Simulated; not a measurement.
# AlNH3 (quartet): PBE, BLYP, revPBE, r2SCAN over a scan of the distance Al1–H4 along a hydrogen transfer, cc-pVDZ, part 2 of 3

Gaussian basis; cc-pVDZ, all electrons in the functionals. The steps go on from the part before.

### 18 BLYP, 2.242 Å

File in.yaml:

```yaml
crystal:
  periodic: [false, false, false]
  atoms:
    - {symbol: Al, position_ang: [-1.094202, 0.000000, 0.000000]}
    - {symbol: H, position_ang: [-1.887126, 1.373384, 0.000000]}
    - {symbol: H, position_ang: [-1.887126, -1.373384, 0.000000]}
    - {symbol: H, position_ang: [1.147798, 0.000000, 0.000000]}
    - {symbol: N, position_ang: [2.296798, 0.000000, 0.000000]}
basis:
  gaussian: {orbitals: cc-pVDZ}
magnetization: {spin_polarized: true, initial_magnetization: 3}
hamiltonian: {xc: {name: BLYP}}
```

The run is started by

```sh
> dft run in.yaml --threads 1 --pin off --events-out ev --progress --plain --max-ram 2393MiB
```

Log, shortened:

```text
Functional definition: BLYP
  name "BLYP"
  cite "Becke, Phys. Rev. A 38, 3098 (1988) doi:10.1103/PhysRevA.38.3098"
  cite "Lee, Yang & Parr, Phys. Rev. B 37, 785 (1988) doi:10.1103/PhysRevB.37.785"
[...]
625 factors; their error is unknown
[...]
mean field -8129.53571535 eV, -298.7549271420 hartree, gradient 3.0e-5 eV, S^2 3.756235; 0 other end points of the search recorded, 0 dependent functions left out
reference -8129.53601487 eV, -298.7549381491 hartree; 13, 10 occupied and 34, 37 virtual orbitals, 625 factors
Total energy: -8129.53601487 eV, -298.7549381491 hartree
```

Wall time 0.96 s (1 thread of Arm Neoverse V2, shared host).

From the report: ⟨S²⟩ of the determinant 3.756 (pure quartet: 3.75).

From 1.586 Å: -12.8 kJ/mol.

### 19 BLYP, 2.351 Å

File in.yaml:

```yaml
crystal:
  periodic: [false, false, false]
  atoms:
    - {symbol: Al, position_ang: [-1.096698, 0.000000, 0.000000]}
    - {symbol: H, position_ang: [-1.889622, 1.373384, 0.000000]}
    - {symbol: H, position_ang: [-1.889622, -1.373384, 0.000000]}
    - {symbol: H, position_ang: [1.254302, 0.000000, 0.000000]}
    - {symbol: N, position_ang: [2.294302, 0.000000, 0.000000]}
basis:
  gaussian: {orbitals: cc-pVDZ}
magnetization: {spin_polarized: true, initial_magnetization: 3}
hamiltonian: {xc: {name: BLYP}}
```

The command is unchanged.

Log, shortened:

```text
Functional definition: BLYP
  name "BLYP"
  cite "Becke, Phys. Rev. A 38, 3098 (1988) doi:10.1103/PhysRevA.38.3098"
  cite "Lee, Yang & Parr, Phys. Rev. B 37, 785 (1988) doi:10.1103/PhysRevB.37.785"
[...]
625 factors; their error is unknown
[...]
mean field -8129.51058851 eV, -298.7540037477 hartree, gradient 1.6e-5 eV, S^2 3.755146; 0 other end points of the search recorded, 0 dependent functions left out
reference -8129.51088862 eV, -298.7540147765 hartree; 13, 10 occupied and 34, 37 virtual orbitals, 625 factors
Total energy: -8129.51088862 eV, -298.7540147765 hartree
```

Wall time 0.93 s (1 thread of Arm Neoverse V2, shared host).

From the report: ⟨S²⟩ of the determinant 3.755 (pure quartet: 3.75).

From 1.586 Å: -10.3 kJ/mol.

### 20 revPBE, 1.475 Å

File in.yaml:

```yaml
crystal:
  periodic: [false, false, false]
  atoms:
    - {symbol: Al, position_ang: [-1.076637, 0.000000, 0.000000]}
    - {symbol: H, position_ang: [-1.869560, 1.373384, 0.000000]}
    - {symbol: H, position_ang: [-1.869560, -1.373384, 0.000000]}
    - {symbol: H, position_ang: [0.398363, 0.000000, 0.000000]}
    - {symbol: N, position_ang: [2.314363, 0.000000, 0.000000]}
basis:
  gaussian: {orbitals: cc-pVDZ}
magnetization: {spin_polarized: true, initial_magnetization: 3}
hamiltonian: {xc: {name: revPBE}}
```

Same command.

Log, shortened:

```text
Functional definition: revPBE
  name "revPBE"
  cite "Zhang & Yang, Phys. Rev. Lett. 80, 890 (1998) doi:10.1103/PhysRevLett.80.890"
  cite "Perdew, Burke & Ernzerhof, Phys. Rev. Lett. 77, 3865 (1996) doi:10.1103/PhysRevLett.77.3865"
[...]
625 factors; their error is unknown
[...]
mean field -8127.98667742 eV, -298.6980010478 hartree, gradient 4.5e-5 eV, S^2 3.752451; 0 other end points of the search recorded, 0 dependent functions left out
reference -8127.98672494 eV, -298.6980027943 hartree; 13, 10 occupied and 34, 37 virtual orbitals, 625 factors
Total energy: -8127.98672494 eV, -298.6980027943 hartree
```

Wall time 0.93 s (1 thread of Arm Neoverse V2, shared host).

From the report: ⟨S²⟩ of the determinant 3.752 (pure quartet: 3.75).

### 21 revPBE, 1.586 Å

File in.yaml:

```yaml
crystal:
  periodic: [false, false, false]
  atoms:
    - {symbol: Al, position_ang: [-1.079175, 0.000000, 0.000000]}
    - {symbol: H, position_ang: [-1.872099, 1.373384, 0.000000]}
    - {symbol: H, position_ang: [-1.872099, -1.373384, 0.000000]}
    - {symbol: H, position_ang: [0.506672, 0.000000, 0.000000]}
    - {symbol: N, position_ang: [2.311825, 0.000000, 0.000000]}
basis:
  gaussian: {orbitals: cc-pVDZ}
magnetization: {spin_polarized: true, initial_magnetization: 3}
hamiltonian: {xc: {name: revPBE}}
```

Launched as before.

Log, shortened:

```text
Functional definition: revPBE
  name "revPBE"
  cite "Zhang & Yang, Phys. Rev. Lett. 80, 890 (1998) doi:10.1103/PhysRevLett.80.890"
  cite "Perdew, Burke & Ernzerhof, Phys. Rev. Lett. 77, 3865 (1996) doi:10.1103/PhysRevLett.77.3865"
[...]
625 factors; their error is unknown
[...]
mean field -8128.10939369 eV, -298.7025107876 hartree, gradient 8.5e-6 eV, S^2 3.753322; 0 other end points of the search recorded, 0 dependent functions left out
reference -8128.10944126 eV, -298.7025125357 hartree; 13, 10 occupied and 34, 37 virtual orbitals, 625 factors
Total energy: -8128.10944126 eV, -298.7025125357 hartree
```

Wall time 0.9 s (1 thread of Arm Neoverse V2, shared host).

From the report: ⟨S²⟩ of the determinant 3.753 (pure quartet: 3.75).

### 22 revPBE, 1.695 Å

File in.yaml:

```yaml
crystal:
  periodic: [false, false, false]
  atoms:
    - {symbol: Al, position_ang: [-1.081675, 0.000000, 0.000000]}
    - {symbol: H, position_ang: [-1.874599, 1.373384, 0.000000]}
    - {symbol: H, position_ang: [-1.874599, -1.373384, 0.000000]}
    - {symbol: H, position_ang: [0.613325, 0.000000, 0.000000]}
    - {symbol: N, position_ang: [2.309325, 0.000000, 0.000000]}
basis:
  gaussian: {orbitals: cc-pVDZ}
magnetization: {spin_polarized: true, initial_magnetization: 3}
hamiltonian: {xc: {name: revPBE}}
```

Same command.

Log, shortened:

```text
Functional definition: revPBE
  name "revPBE"
  cite "Zhang & Yang, Phys. Rev. Lett. 80, 890 (1998) doi:10.1103/PhysRevLett.80.890"
  cite "Perdew, Burke & Ernzerhof, Phys. Rev. Lett. 77, 3865 (1996) doi:10.1103/PhysRevLett.77.3865"
[...]
625 factors; their error is unknown
[...]
mean field -8128.10066673 eV, -298.7021900778 hartree, gradient 2.4e-5 eV, S^2 3.754945; 0 other end points of the search recorded, 0 dependent functions left out
reference -8128.10071423 eV, -298.7021918233 hartree; 13, 10 occupied and 34, 37 virtual orbitals, 625 factors
Total energy: -8128.10071423 eV, -298.7021918233 hartree
```

Wall time 0.96 s (1 thread of Arm Neoverse V2, shared host).

From the report: ⟨S²⟩ of the determinant 3.755 (pure quartet: 3.75).

From 1.586 Å: +0.8 kJ/mol.

### 23 revPBE, 1.804 Å

File in.yaml:

```yaml
crystal:
  periodic: [false, false, false]
  atoms:
    - {symbol: Al, position_ang: [-1.084171, 0.000000, 0.000000]}
    - {symbol: H, position_ang: [-1.877095, 1.373384, 0.000000]}
    - {symbol: H, position_ang: [-1.877095, -1.373384, 0.000000]}
    - {symbol: H, position_ang: [0.719829, 0.000000, 0.000000]}
    - {symbol: N, position_ang: [2.306829, 0.000000, 0.000000]}
basis:
  gaussian: {orbitals: cc-pVDZ}
magnetization: {spin_polarized: true, initial_magnetization: 3}
hamiltonian: {xc: {name: revPBE}}
```

Same command.

Log, shortened:

```text
Functional definition: revPBE
  name "revPBE"
  cite "Zhang & Yang, Phys. Rev. Lett. 80, 890 (1998) doi:10.1103/PhysRevLett.80.890"
  cite "Perdew, Burke & Ernzerhof, Phys. Rev. Lett. 77, 3865 (1996) doi:10.1103/PhysRevLett.77.3865"
[...]
625 factors; their error is unknown
[...]
mean field -8128.04669445 eV, -298.7002066332 hartree, gradient 2.3e-5 eV, S^2 3.757386; 0 other end points of the search recorded, 0 dependent functions left out
reference -8128.04674183 eV, -298.7002083743 hartree; 13, 10 occupied and 34, 37 virtual orbitals, 625 factors
Total energy: -8128.04674183 eV, -298.7002083743 hartree
```

It took 0.87 s on 1 thread of Arm Neoverse V2, shared host.

From the report: ⟨S²⟩ of the determinant 3.757 (pure quartet: 3.75).

From 1.586 Å: +6.0 kJ/mol.

### 24 revPBE, 1.914 Å

File in.yaml:

```yaml
crystal:
  periodic: [false, false, false]
  atoms:
    - {symbol: Al, position_ang: [-1.086690, 0.000000, 0.000000]}
    - {symbol: H, position_ang: [-1.879614, 1.373384, 0.000000]}
    - {symbol: H, position_ang: [-1.879614, -1.373384, 0.000000]}
    - {symbol: H, position_ang: [0.827310, 0.000000, 0.000000]}
    - {symbol: N, position_ang: [2.304310, 0.000000, 0.000000]}
basis:
  gaussian: {orbitals: cc-pVDZ}
magnetization: {spin_polarized: true, initial_magnetization: 3}
hamiltonian: {xc: {name: revPBE}}
```

The command is unchanged.

Log, shortened:

```text
Functional definition: revPBE
  name "revPBE"
  cite "Zhang & Yang, Phys. Rev. Lett. 80, 890 (1998) doi:10.1103/PhysRevLett.80.890"
  cite "Perdew, Burke & Ernzerhof, Phys. Rev. Lett. 77, 3865 (1996) doi:10.1103/PhysRevLett.77.3865"
[...]
625 factors; their error is unknown
[...]
mean field -8128.01930635 eV, -298.6992001391 hartree, gradient 2.3e-5 eV, S^2 3.759689; 0 other end points of the search recorded, 0 dependent functions left out
reference -8128.01935370 eV, -298.6992018792 hartree; 13, 10 occupied and 34, 37 virtual orbitals, 625 factors
Total energy: -8128.01935370 eV, -298.6992018792 hartree
```

Run time: 0.9 s. Hardware: 1 thread of Arm Neoverse V2, shared host.

From the report: ⟨S²⟩ of the determinant 3.760 (pure quartet: 3.75).

From 1.586 Å: +8.7 kJ/mol.

### 25 revPBE, 2.023 Å

File in.yaml:

```yaml
crystal:
  periodic: [false, false, false]
  atoms:
    - {symbol: Al, position_ang: [-1.089187, 0.000000, 0.000000]}
    - {symbol: H, position_ang: [-1.882110, 1.373384, 0.000000]}
    - {symbol: H, position_ang: [-1.882110, -1.373384, 0.000000]}
    - {symbol: H, position_ang: [0.933813, 0.000000, 0.000000]}
    - {symbol: N, position_ang: [2.301813, 0.000000, 0.000000]}
basis:
  gaussian: {orbitals: cc-pVDZ}
magnetization: {spin_polarized: true, initial_magnetization: 3}
hamiltonian: {xc: {name: revPBE}}
```

Same command.

Log, shortened:

```text
Functional definition: revPBE
  name "revPBE"
  cite "Zhang & Yang, Phys. Rev. Lett. 80, 890 (1998) doi:10.1103/PhysRevLett.80.890"
  cite "Perdew, Burke & Ernzerhof, Phys. Rev. Lett. 77, 3865 (1996) doi:10.1103/PhysRevLett.77.3865"
[...]
625 factors; their error is unknown
[...]
mean field -8128.06817009 eV, -298.7009958482 hartree, gradient 2.5e-5 eV, S^2 3.760109; 3 other end points of the search recorded, 0 dependent functions left out
reference -8128.06821759 eV, -298.7009975940 hartree; 13, 10 occupied and 34, 37 virtual orbitals, 625 factors
Total energy: -8128.06821759 eV, -298.7009975940 hartree
```

It took 1.8 s on 1 thread of Arm Neoverse V2, shared host.

From the report: ⟨S²⟩ of the determinant 3.760 (pure quartet: 3.75).

From 1.586 Å: +4.0 kJ/mol.

### 26 revPBE, 2.132 Å

File in.yaml:

```yaml
crystal:
  periodic: [false, false, false]
  atoms:
    - {symbol: Al, position_ang: [-1.091683, 0.000000, 0.000000]}
    - {symbol: H, position_ang: [-1.884607, 1.373384, 0.000000]}
    - {symbol: H, position_ang: [-1.884607, -1.373384, 0.000000]}
    - {symbol: H, position_ang: [1.040317, 0.000000, 0.000000]}
    - {symbol: N, position_ang: [2.299317, 0.000000, 0.000000]}
basis:
  gaussian: {orbitals: cc-pVDZ}
magnetization: {spin_polarized: true, initial_magnetization: 3}
hamiltonian: {xc: {name: revPBE}}
```

The command is unchanged.

Log, shortened:

```text
Functional definition: revPBE
  name "revPBE"
  cite "Zhang & Yang, Phys. Rev. Lett. 80, 890 (1998) doi:10.1103/PhysRevLett.80.890"
  cite "Perdew, Burke & Ernzerhof, Phys. Rev. Lett. 77, 3865 (1996) doi:10.1103/PhysRevLett.77.3865"
[...]
625 factors; their error is unknown
[...]
mean field -8128.19299315 eV, -298.7055830113 hartree, gradient 3.3e-5 eV, S^2 3.758619; 0 other end points of the search recorded, 0 dependent functions left out
reference -8128.19304096 eV, -298.7055847680 hartree; 13, 10 occupied and 34, 37 virtual orbitals, 625 factors
Total energy: -8128.19304096 eV, -298.7055847680 hartree
```

It took 0.9 s on 1 thread of Arm Neoverse V2, shared host.

From the report: ⟨S²⟩ of the determinant 3.759 (pure quartet: 3.75).

From 1.586 Å: -8.1 kJ/mol.

### 27 revPBE, 2.242 Å

File in.yaml:

```yaml
crystal:
  periodic: [false, false, false]
  atoms:
    - {symbol: Al, position_ang: [-1.094202, 0.000000, 0.000000]}
    - {symbol: H, position_ang: [-1.887126, 1.373384, 0.000000]}
    - {symbol: H, position_ang: [-1.887126, -1.373384, 0.000000]}
    - {symbol: H, position_ang: [1.147798, 0.000000, 0.000000]}
    - {symbol: N, position_ang: [2.296798, 0.000000, 0.000000]}
basis:
  gaussian: {orbitals: cc-pVDZ}
magnetization: {spin_polarized: true, initial_magnetization: 3}
hamiltonian: {xc: {name: revPBE}}
```

Launched as before.

Log, shortened:

```text
Functional definition: revPBE
  name "revPBE"
  cite "Zhang & Yang, Phys. Rev. Lett. 80, 890 (1998) doi:10.1103/PhysRevLett.80.890"
  cite "Perdew, Burke & Ernzerhof, Phys. Rev. Lett. 77, 3865 (1996) doi:10.1103/PhysRevLett.77.3865"
[...]
625 factors; their error is unknown
[...]
mean field -8128.32551797 eV, -298.7104532083 hartree, gradient 1.9e-5 eV, S^2 3.756837; 0 other end points of the search recorded, 0 dependent functions left out
reference -8128.32556607 eV, -298.7104549760 hartree; 13, 10 occupied and 34, 37 virtual orbitals, 625 factors
Total energy: -8128.32556607 eV, -298.7104549760 hartree
```

It took 1 s on 1 thread of Arm Neoverse V2, shared host.

From the report: ⟨S²⟩ of the determinant 3.757 (pure quartet: 3.75).

From 1.586 Å: -20.9 kJ/mol.

### 28 revPBE, 2.351 Å

File in.yaml:

```yaml
crystal:
  periodic: [false, false, false]
  atoms:
    - {symbol: Al, position_ang: [-1.096698, 0.000000, 0.000000]}
    - {symbol: H, position_ang: [-1.889622, 1.373384, 0.000000]}
    - {symbol: H, position_ang: [-1.889622, -1.373384, 0.000000]}
    - {symbol: H, position_ang: [1.254302, 0.000000, 0.000000]}
    - {symbol: N, position_ang: [2.294302, 0.000000, 0.000000]}
basis:
  gaussian: {orbitals: cc-pVDZ}
magnetization: {spin_polarized: true, initial_magnetization: 3}
hamiltonian: {xc: {name: revPBE}}
```

The command is unchanged.

Log, shortened:

```text
Functional definition: revPBE
  name "revPBE"
  cite "Zhang & Yang, Phys. Rev. Lett. 80, 890 (1998) doi:10.1103/PhysRevLett.80.890"
  cite "Perdew, Burke & Ernzerhof, Phys. Rev. Lett. 77, 3865 (1996) doi:10.1103/PhysRevLett.77.3865"
[...]
625 factors; their error is unknown
[...]
mean field -8128.30935173 eV, -298.7098591100 hartree, gradient 1.2e-5 eV, S^2 3.755717; 0 other end points of the search recorded, 0 dependent functions left out
reference -8128.30940006 eV, -298.7098608863 hartree; 13, 10 occupied and 34, 37 virtual orbitals, 625 factors
Total energy: -8128.30940006 eV, -298.7098608863 hartree
```

It took 1 s on 1 thread of Arm Neoverse V2, shared host.

From the report: ⟨S²⟩ of the determinant 3.756 (pure quartet: 3.75).

From 1.586 Å: -19.3 kJ/mol.

### 29 r2SCAN, 1.475 Å

File in.yaml:

```yaml
crystal:
  periodic: [false, false, false]
  atoms:
    - {symbol: Al, position_ang: [-1.076637, 0.000000, 0.000000]}
    - {symbol: H, position_ang: [-1.869560, 1.373384, 0.000000]}
    - {symbol: H, position_ang: [-1.869560, -1.373384, 0.000000]}
    - {symbol: H, position_ang: [0.398363, 0.000000, 0.000000]}
    - {symbol: N, position_ang: [2.314363, 0.000000, 0.000000]}
basis:
  gaussian: {orbitals: cc-pVDZ}
magnetization: {spin_polarized: true, initial_magnetization: 3}
hamiltonian: {xc: {name: r2SCAN}}
```

Launched as before.

Log, shortened:

```text
Functional definition: r2SCAN
  name "r2SCAN"
  cite "Furness, Kaplan, Ning, Perdew & Sun, J. Phys. Chem. Lett. 11, 8208 (2020) doi:10.1021/acs.jpclett.0c02405"
  cite "Furness, Kaplan, Ning, Perdew & Sun, J. Phys. Chem. Lett. 11, 9248 (2020) doi:10.1021/acs.jpclett.0c03077"
  parent r2scan
[...]
625 factors; their error is unknown
[...]
mean field -8128.40079816 eV, -298.7132197044 hartree, gradient 2.8e-5 eV, S^2 3.754886; 0 other end points of the search recorded, 0 dependent functions left out
reference -8128.40081232 eV, -298.7132202246 hartree; 13, 10 occupied and 34, 37 virtual orbitals, 625 factors
Total energy: -8128.40081232 eV, -298.7132202246 hartree
```

Run time: 2.1 s. Hardware: 1 thread of Arm Neoverse V2, shared host.

From the report: ⟨S²⟩ of the determinant 3.755 (pure quartet: 3.75).

### 30 r2SCAN, 1.586 Å

File in.yaml:

```yaml
crystal:
  periodic: [false, false, false]
  atoms:
    - {symbol: Al, position_ang: [-1.079175, 0.000000, 0.000000]}
    - {symbol: H, position_ang: [-1.872099, 1.373384, 0.000000]}
    - {symbol: H, position_ang: [-1.872099, -1.373384, 0.000000]}
    - {symbol: H, position_ang: [0.506672, 0.000000, 0.000000]}
    - {symbol: N, position_ang: [2.311825, 0.000000, 0.000000]}
basis:
  gaussian: {orbitals: cc-pVDZ}
magnetization: {spin_polarized: true, initial_magnetization: 3}
hamiltonian: {xc: {name: r2SCAN}}
output: {forces: true}
```

Same command.

Log:

```text
Functional definition: r2SCAN
  name "r2SCAN"
  cite "Furness, Kaplan, Ning, Perdew & Sun, J. Phys. Chem. Lett. 11, 8208 (2020) doi:10.1021/acs.jpclett.0c02405"
  cite "Furness, Kaplan, Ning, Perdew & Sun, J. Phys. Chem. Lett. 11, 9248 (2020) doi:10.1021/acs.jpclett.0c03077"
  parent r2scan
  parameter k0 = 0.174
  parameter k1 = 0.065
  parameter a1 = 4.9479
  exchange = r2scan_x(k0 = k0, k1 = k1, a1 = a1)
  correlation = r2scan_c
625 factors; their error is unknown
mean field evaluation 1: about -8127.8336 eV, gradient 9.3e0 eV
mean field evaluation 2: about -8128.3461 eV, gradient 5.1e0 eV
mean field evaluation 4: about -8128.5211 eV, gradient 3.2e-1 eV
mean field evaluation 8: about -8128.4895 eV, gradient 5.7e-3 eV
mean field evaluation 16: about -8128.4895 eV, gradient 3.6e-5 eV
mean field -8128.48945687 eV, -298.7164778519 hartree, gradient 3.6e-5 eV, S^2 3.756407; 0 other end points of the search recorded, 0 dependent functions left out
the calculation of the forces begins
reference -8128.48947103 eV, -298.7164783724 hartree; 13, 10 occupied and 34, 37 virtual orbitals, 625 factors
Total energy: -8128.48947103 eV, -298.7164783724 hartree
Atom 0 at    -1.079175     0.000000     0.000000 Å, force    -0.439016     0.000000     0.000000 eV/Å
Atom 1 at    -1.872099     1.373384     0.000000 Å, force    -0.057949     0.107546    -0.000000 eV/Å
Atom 2 at    -1.872099    -1.373384     0.000000 Å, force    -0.057949    -0.107546    -0.000000 eV/Å
Atom 3 at     0.506672     0.000000     0.000000 Å, force     0.051940     0.000000    -0.000000 eV/Å
Atom 4 at     2.311825     0.000000     0.000000 Å, force     0.502974    -0.000000     0.000000 eV/Å
Dipole moment:    -0.104046    -0.000000     0.000000 e Å
```

It took 2.3 s on 1 thread of Arm Neoverse V2, shared host.

From the report: ⟨S²⟩ of the determinant 3.756 (pure quartet: 3.75).

### 31 r2SCAN, 1.695 Å

File in.yaml:

```yaml
crystal:
  periodic: [false, false, false]
  atoms:
    - {symbol: Al, position_ang: [-1.081675, 0.000000, 0.000000]}
    - {symbol: H, position_ang: [-1.874599, 1.373384, 0.000000]}
    - {symbol: H, position_ang: [-1.874599, -1.373384, 0.000000]}
    - {symbol: H, position_ang: [0.613325, 0.000000, 0.000000]}
    - {symbol: N, position_ang: [2.309325, 0.000000, 0.000000]}
basis:
  gaussian: {orbitals: cc-pVDZ}
magnetization: {spin_polarized: true, initial_magnetization: 3}
hamiltonian: {xc: {name: r2SCAN}}
output: {forces: true}
```

The command is unchanged.

Log:

```text
Functional definition: r2SCAN
  name "r2SCAN"
  cite "Furness, Kaplan, Ning, Perdew & Sun, J. Phys. Chem. Lett. 11, 8208 (2020) doi:10.1021/acs.jpclett.0c02405"
  cite "Furness, Kaplan, Ning, Perdew & Sun, J. Phys. Chem. Lett. 11, 9248 (2020) doi:10.1021/acs.jpclett.0c03077"
  parent r2scan
  parameter k0 = 0.174
  parameter k1 = 0.065
  parameter a1 = 4.9479
  exchange = r2scan_x(k0 = k0, k1 = k1, a1 = a1)
  correlation = r2scan_c
625 factors; their error is unknown
mean field evaluation 1: about -8127.7053 eV, gradient 9.9e0 eV
mean field evaluation 2: about -8128.1204 eV, gradient 7.3e0 eV
mean field evaluation 4: about -8128.4744 eV, gradient 4.1e-1 eV
mean field evaluation 8: about -8128.4443 eV, gradient 4.2e-2 eV
mean field evaluation 16: about -8128.4443 eV, gradient 4.0e-5 eV
mean field -8128.44427342 eV, -298.7148173909 hartree, gradient 4.0e-5 eV, S^2 3.759295; 0 other end points of the search recorded, 0 dependent functions left out
the calculation of the forces begins
reference -8128.44428759 eV, -298.7148179114 hartree; 13, 10 occupied and 34, 37 virtual orbitals, 625 factors
Total energy: -8128.44428759 eV, -298.7148179114 hartree
Atom 0 at    -1.081675     0.000000     0.000000 Å, force     0.484509     0.000000    -0.000000 eV/Å
Atom 1 at    -1.874599     1.373384     0.000000 Å, force    -0.043249     0.113658     0.000000 eV/Å
Atom 2 at    -1.874599    -1.373384     0.000000 Å, force    -0.043249    -0.113658     0.000000 eV/Å
Atom 3 at     0.613325     0.000000     0.000000 Å, force    -0.759409    -0.000000    -0.000000 eV/Å
Atom 4 at     2.309325     0.000000     0.000000 Å, force     0.361397    -0.000000     0.000000 eV/Å
Dipole moment:    -0.157817     0.000000    -0.000000 e Å
```

Wall time 2.5 s (1 thread of Arm Neoverse V2, shared host).

From the report: ⟨S²⟩ of the determinant 3.759 (pure quartet: 3.75).

From 1.586 Å: +4.4 kJ/mol.

(Continued in part 3 of 3.)
